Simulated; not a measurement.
# BSiH5 (singlet): wave-function methods side by side at distance B1–H4 along a hydrogen transfer = 1.705 Å, cc-pVDZ, part 2 of 2

Gaussian basis; cc-pVDZ, core rule «outside noble gas», up to 6 orbitals frozen. Earlier steps stand in the parts before.

**9. CASSCF and MRCISD+Q, 2 electrons in 2 orbitals**

Input file in.yaml:

```yaml
crystal:
  periodic: [false, false, false]
  atoms:
    - {symbol: B, position_ang: [-2.334961, 0.040114, 0.000000]}
    - {symbol: H, position_ang: [-2.931694, 1.073685, 0.000000]}
    - {symbol: H, position_ang: [-2.931694, -0.993457, 0.000000]}
    - {symbol: H, position_ang: [-0.629961, 0.040114, 0.000000]}
    - {symbol: Si, position_ang: [1.015039, 0.040114, 0.000000]}
    - {symbol: H, position_ang: [1.627220, -0.834170, 1.090012]}
    - {symbol: H, position_ang: [1.627220, -0.834170, -1.090012]}
basis:
  gaussian: {orbitals: cc-pVDZ}
correlation: {method: fic_mrcisd_q, electrons: outside_noble_gas, active_space: {window: {electrons: 2, orbitals: 2}}}
```

Run with:

```console
$ dft run in.yaml --threads 1 --pin off --events-out ev --progress --plain --max-ram 2393MiB
```

The program printed:

```text
Functional definition: HF
  name "HF"
  cite "Fock, Z. Phys. 61, 126 (1930) doi:10.1007/BF01340294"
  parent pbe
  exchange = exact_x
  correlation = 0
531 factors; integrals over basis functions are off by at most 1.8e-3 eV
mean field evaluation 1: about -8606.5485 eV, gradient 1.4e1 eV
mean field evaluation 2: about -8606.5497 eV, gradient 1.4e1 eV
mean field evaluation 4: about -8607.8043 eV, gradient 1.7e0 eV
mean field evaluation 8: about -8607.8256 eV, gradient 6.9e-4 eV
mean field -8607.82555602 eV, -316.3317545900 hartree, gradient 1.1e-6 eV, S^2 0.000000; 0 other end points of the search recorded, 0 dependent functions left out; unrestricted orbitals would lower it
reference -8607.82555602 eV, -316.3317545900 hartree; 12, 12 occupied and 45, 45 virtual orbitals, 531 factors
state -8608.64679913 eV, -316.3619347175 hartree
contracted CI cycle   1: correlation 0.00000000 eV, 0.0000000000 hartree, residual 1.84e1 eV
contracted CI cycle   2: correlation -5.49457323 eV, -0.2019218418 hartree, residual 2.66e0 eV
contracted CI cycle   3: correlation -5.63218321 eV, -0.2069789152 hartree, residual 6.73e-1 eV
contracted CI cycle   4: correlation -5.64151381 eV, -0.2073218084 hartree, residual 1.93e-1 eV
contracted CI cycle   5: correlation -5.64237322 eV, -0.2073533914 hartree, residual 6.85e-2 eV
contracted CI cycle   6: correlation -5.64247449 eV, -0.2073571129 hartree, residual 2.28e-2 eV
contracted CI cycle   7: correlation -5.64248542 eV, -0.2073575145 hartree, residual 8.02e-3 eV
contracted CI cycle   8: correlation -5.64248679 eV, -0.2073575649 hartree, residual 2.78e-3 eV
contracted CI cycle   9: correlation -5.64248697 eV, -0.2073575716 hartree, residual 9.81e-4 eV
state -8608.64679913 eV, -316.3619347175 hartree; corrected -8614.93147355 eV, -316.5928922426 hartree
Total energy: -8614.93147355 eV, -316.5928922426 hartree
```

Run time: 1.1 s. Hardware: 1 thread of Arm Neoverse V1, shared host.

From the report: 4 determinants; active occupations 1.80, 0.20.

**10. CASSCF and NEVPT2, 2 electrons in 2 orbitals**

in.yaml, as its differences from that of step 9:

```diff
@@ -12,2 +12,2 @@
   gaussian: {orbitals: cc-pVDZ}
-correlation: {method: fic_mrcisd_q, electrons: outside_noble_gas, active_space: {window: {electrons: 2, orbitals: 2}}}
+correlation: {method: sc_nevpt2, electrons: outside_noble_gas, active_space: {window: {electrons: 2, orbitals: 2}}}
```

Same command.

The program printed:

```text
Functional definition: HF
  name "HF"
  cite "Fock, Z. Phys. 61, 126 (1930) doi:10.1007/BF01340294"
  parent pbe
  exchange = exact_x
  correlation = 0
531 factors; integrals over basis functions are off by at most 1.8e-3 eV
mean field evaluation 1: about -8606.5485 eV, gradient 1.4e1 eV
mean field evaluation 2: about -8606.5497 eV, gradient 1.4e1 eV
mean field evaluation 4: about -8607.8043 eV, gradient 1.7e0 eV
mean field evaluation 8: about -8607.8256 eV, gradient 6.9e-4 eV
mean field -8607.82555602 eV, -316.3317545900 hartree, gradient 1.1e-6 eV, S^2 0.000000; 0 other end points of the search recorded, 0 dependent functions left out; unrestricted orbitals would lower it
reference -8607.82555602 eV, -316.3317545900 hartree; 12, 12 occupied and 45, 45 virtual orbitals, 531 factors
state -8608.64679913 eV, -316.3619347175 hartree
state -8608.64679913 eV, -316.3619347175 hartree; corrected -8613.55618381 eV, -316.5423512771 hartree
Total energy: -8613.55618381 eV, -316.5423512771 hartree
```

Run time: 0.75 s. Hardware: 1 thread of Arm Neoverse V1, shared host.

From the report: 4 determinants; active occupations 1.80, 0.20.

**11. CASSCF and MRCISD+Q, 8 electrons in 8 orbitals**

in.yaml, as its differences from that of step 10:

```diff
@@ -12,2 +12,2 @@
   gaussian: {orbitals: cc-pVDZ}
-correlation: {method: sc_nevpt2, electrons: outside_noble_gas, active_space: {window: {electrons: 2, orbitals: 2}}}
+correlation: {method: fic_mrcisd_q, electrons: outside_noble_gas, active_space: {window: {electrons: 8, orbitals: 8}}}
```

Launched as before.

The program printed:

```text
Functional definition: HF
  name "HF"
  cite "Fock, Z. Phys. 61, 126 (1930) doi:10.1007/BF01340294"
  parent pbe
  exchange = exact_x
  correlation = 0
531 factors; integrals over basis functions are off by at most 1.8e-3 eV
mean field evaluation 1: about -8606.5485 eV, gradient 1.4e1 eV
mean field evaluation 2: about -8606.5497 eV, gradient 1.4e1 eV
mean field evaluation 4: about -8607.8043 eV, gradient 1.7e0 eV
mean field evaluation 8: about -8607.8256 eV, gradient 6.9e-4 eV
mean field -8607.82555602 eV, -316.3317545900 hartree, gradient 1.1e-6 eV, S^2 0.000000; 0 other end points of the search recorded, 0 dependent functions left out; unrestricted orbitals would lower it
reference -8607.82555602 eV, -316.3317545900 hartree; 12, 12 occupied and 45, 45 virtual orbitals, 531 factors
state -8610.00285705 eV, -316.4117689272 hartree
contracted CI cycle   1: correlation 0.00000000 eV, 0.0000000000 hartree, residual 1.66e1 eV
contracted CI cycle   2: correlation -4.37548365 eV, -0.1607960584 hartree, residual 3.01e0 eV
contracted CI cycle   3: correlation -4.52634315 eV, -0.1663400428 hartree, residual 6.94e-1 eV
contracted CI cycle   4: correlation -4.53452291 eV, -0.1666406435 hartree, residual 1.74e-1 eV
contracted CI cycle   5: correlation -4.53504046 eV, -0.1666596630 hartree, residual 5.25e-2 eV
contracted CI cycle   6: correlation -4.53509192 eV, -0.1666615541 hartree, residual 1.81e-2 eV
contracted CI cycle   7: correlation -4.53509827 eV, -0.1666617873 hartree, residual 6.26e-3 eV
contracted CI cycle   8: correlation -4.53509898 eV, -0.1666618135 hartree, residual 2.02e-3 eV
contracted CI cycle   9: correlation -4.53509905 eV, -0.1666618161 hartree, residual 7.62e-4 eV
state -8610.00285705 eV, -316.4117689272 hartree; corrected -8614.94058148 eV, -316.5932269530 hartree
Total energy: -8614.94058148 eV, -316.5932269530 hartree
```

It took 11 s on 1 thread of Arm Neoverse V1, shared host.

From the report: 2,500 determinants; active occupations 1.98, 1.97, 1.97, 1.79, 0.20, 0.03, 0.03, 0.02.

**12. CASSCF and NEVPT2, 8 electrons in 8 orbitals**

in.yaml, as its differences from that of step 11:

```diff
@@ -12,2 +12,2 @@
   gaussian: {orbitals: cc-pVDZ}
-correlation: {method: fic_mrcisd_q, electrons: outside_noble_gas, active_space: {window: {electrons: 8, orbitals: 8}}}
+correlation: {method: sc_nevpt2, electrons: outside_noble_gas, active_space: {window: {electrons: 8, orbitals: 8}}}
```

The command is unchanged.

The program printed:

```text
Functional definition: HF
  name "HF"
  cite "Fock, Z. Phys. 61, 126 (1930) doi:10.1007/BF01340294"
  parent pbe
  exchange = exact_x
  correlation = 0
531 factors; integrals over basis functions are off by at most 1.8e-3 eV
mean field evaluation 1: about -8606.5485 eV, gradient 1.4e1 eV
mean field evaluation 2: about -8606.5497 eV, gradient 1.4e1 eV
mean field evaluation 4: about -8607.8043 eV, gradient 1.7e0 eV
mean field evaluation 8: about -8607.8256 eV, gradient 6.9e-4 eV
mean field -8607.82555602 eV, -316.3317545900 hartree, gradient 1.1e-6 eV, S^2 0.000000; 0 other end points of the search recorded, 0 dependent functions left out; unrestricted orbitals would lower it
reference -8607.82555602 eV, -316.3317545900 hartree; 12, 12 occupied and 45, 45 virtual orbitals, 531 factors
state -8610.00285705 eV, -316.4117689272 hartree
state -8610.00285705 eV, -316.4117689272 hartree; corrected -8613.64540779 eV, -316.5456301978 hartree
Total energy: -8613.64540779 eV, -316.5456301978 hartree
```

Wall time 9 s (1 thread of Arm Neoverse V1, shared host).

From the report: 2,500 determinants; active occupations 1.98, 1.97, 1.97, 1.79, 0.20, 0.03, 0.03, 0.02.

**13. All levels against the top one**

The yardstick is RCCSDT(Q), where the cluster series has nearly closed. Rows without a time come out of other runs: HF, MP2 and CCSD of CCSD(T), CCSDT of CCSDT(Q), CASSCF and MRCISD of the multireference runs.

Differences are taken before rounding.

```csv
method,energy from the lowest RHF (meV),from RCCSDT(Q) (meV),time
RHF,0.0,+7153.7,
UHF,-532.4,+6621.3,
RMP2,-5433.6,+1720.1,
UMP2,-5316.3,+1837.4,
CISD,-6148.2,+1005.4,1.6 s
RCCSD,-6860.4,+293.3,
UCCSD,-6803.3,+350.4,
RCCSD(T),-7087.8,+65.9,0.84 s
UCCSD(T),-6998.7,+155.0,7 s
BCCD(T),-7085.2,+68.5,1.1 s
RCCSDT,-7138.8,+14.9,
UCCSDT,-7128.0,+25.7,
RCCSDT(Q),-7153.7,0,21 s
UCCSDT(Q),-7153.1,+0.6,92 s
CASSCF pair,-821.2,+6332.4,
NEVPT2 pair,-5730.6,+1423.1,0.75 s
MRCISD pair,-6463.7,+690.0,
MRCISD+Q pair,-7105.9,+47.8,1.1 s
CASSCF frontier,-2177.3,+4976.4,
NEVPT2 frontier,-5819.9,+1333.8,9 s
MRCISD frontier,-6712.4,+441.3,
MRCISD+Q frontier,-7115.0,+38.7,11 s
```

Among the levels timed on like hardware and quicker than the yardstick, those that no quicker one beats, quickest first: NEVPT2 pair (0.75 s, +1423.1 meV); RCCSD(T) (0.84 s, +65.9 meV); MRCISD+Q pair (1.1 s, +47.8 meV); MRCISD+Q frontier (11 s, +38.7 meV).

**14. What came out**

The summary covers parts 1 to 2.

| quantity | value |
| --- | --- |
| RCCSDT(Q) below the RHF energy | -7.1537 eV |
| RMP2 from RCCSDT(Q) | +1720.1 meV |
| UMP2 from RCCSDT(Q) | +1837.4 meV |
| RCCSD from RCCSDT(Q) | +293.3 meV |
| RCCSD(T) from RCCSDT(Q) | +65.9 meV |
| UCCSD(T) from RCCSDT(Q) | +155.0 meV |
| UCCSDT(Q) from RCCSDT(Q) | +0.6 meV |
| NEVPT2 pair from RCCSDT(Q) | +1423.1 meV |
| MRCISD+Q pair from RCCSDT(Q) | +47.8 meV |
| NEVPT2 frontier from RCCSDT(Q) | +1333.8 meV |
| levels within 1 kcal/mol (43 meV) | RCCSDT, UCCSDT, UCCSDT(Q), MRCISD+Q frontier |
| T1 diagnostic | 0.028 |

RCCSD(T) misses by +65.9 meV, 0.9 % of the correlation energy. CCSD(T) misses by +65.9 meV on the restricted determinant and by +155.0 meV on the unrestricted one; the two need not hold the same state or core. Of the multireference levels listed MRCISD+Q frontier comes nearest in total energy (+38.7 meV), which doesn't show that its space is the better one. These misses are within one basis, not against nature.

For cost: MRCISD+Q frontier gets within 38.7 meV in 11 s, where RCCSDT(Q) took 21 s; the quickest level in the cost chart, NEVPT2 pair, takes 0.75 s and misses by 1423.1 meV.
